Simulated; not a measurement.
In the unnamed program at the PBEsol level (PAW), BaZrO3 in the cubic perovskite structure (Pm-3m) relaxes to a = 4.181 Å. Ba has 12 nearest neighbours from 2.96 Å (cuboctahedral); Zr has 6 nearest neighbours from 2.09 Å (octahedral). Its formation energy from the elements is -3338 meV/atom, with no fitted shifts.

It is gapped at this level: 3.17 eV (indirect). The valence maximum lies on the R–M line, 3 % of the way from R and the conduction minimum at Γ. HSE06 on the same cell gives 4.73 eV. Gap from PBEsol with spin–orbit coupling: 3.14 eV.

The bulk modulus is 163 GPa. The relaxed-ion elastic constants in GPa are C11 = 323, C12 = 82.6, C44 = 85.3. The elastic constants imply a Debye temperature near 534 K. Perturbation theory gives ε∞ = 4.93. Born charges are O -2.95, Ba +2.75, Zr +6.10 e.

Measured, for comparison: gap (eV) 5.30 [optical gap; temperature not stated; as given in Woong-Jhae Lee, Hyung Joon Kim, Jeonghun Kang et al., Annual Review of Materials Research (2017), arXiv:1707.09778] against 3.17 (3.14 with spin–orbit coupling); HSE06 4.73; a (Å) 4.191 [temperature not stated; as given in arXiv:1010.1170] against 4.181; B₀ (GPa) 189 [temperature not stated; as given in M. Sepliarsky, R. Machado, S. Tinte et al., Physical review. B. (2023), arXiv:2212.03924] against 163. The calculation is for a static lattice.

The PBEsol relaxation kept the symmetry of its start. The run is not spin-polarised. The references are the lowest solids computed at this level, not always the standard phases (solids in place of the gases). Spin–orbit coupling is left out wherever it is not named.

Potentials: the later of the program's two PAW sets.
